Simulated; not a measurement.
In plane-wave PAW PBE, Cu3Au in the Cu3Au type structure (Pm-3m) relaxes to a = 3.781 Å. Cu has 12 nearest neighbours from 2.67 Å (cuboctahedral); Au has 12 nearest neighbours from 2.67 Å (cuboctahedral). Its formation energy from the elements is -0.043 eV/atom, with no fitted shifts.

Electronic character: metallic (no gap). Gap from PBE with spin–orbit coupling: none (metallic).

The bulk modulus is 141 GPa.

Measured, for comparison: a (Å) 3.750 [temperature not stated; as given in Niraj K. Nepal, Santosh Adhikari, Jefferson E. Bates et al., Physical review. B. (2019), arXiv:1905.09348] against 3.781; ΔH_f (eV/atom) -0.07 [room temperature; 320 K; as given in Niraj K. Nepal, Santosh Adhikari, Jefferson E. Bates et al., Physical review. B. (2019), arXiv:1905.09348] against -0.04. The calculation is for a static lattice.

Symmetry was held in the PBE relaxation. The run is not spin-polarised. The references are the lowest solids computed at this level, not always the standard phases. Spin–orbit coupling is left out wherever it is not named.

Potentials: the later of the program's two PAW sets.
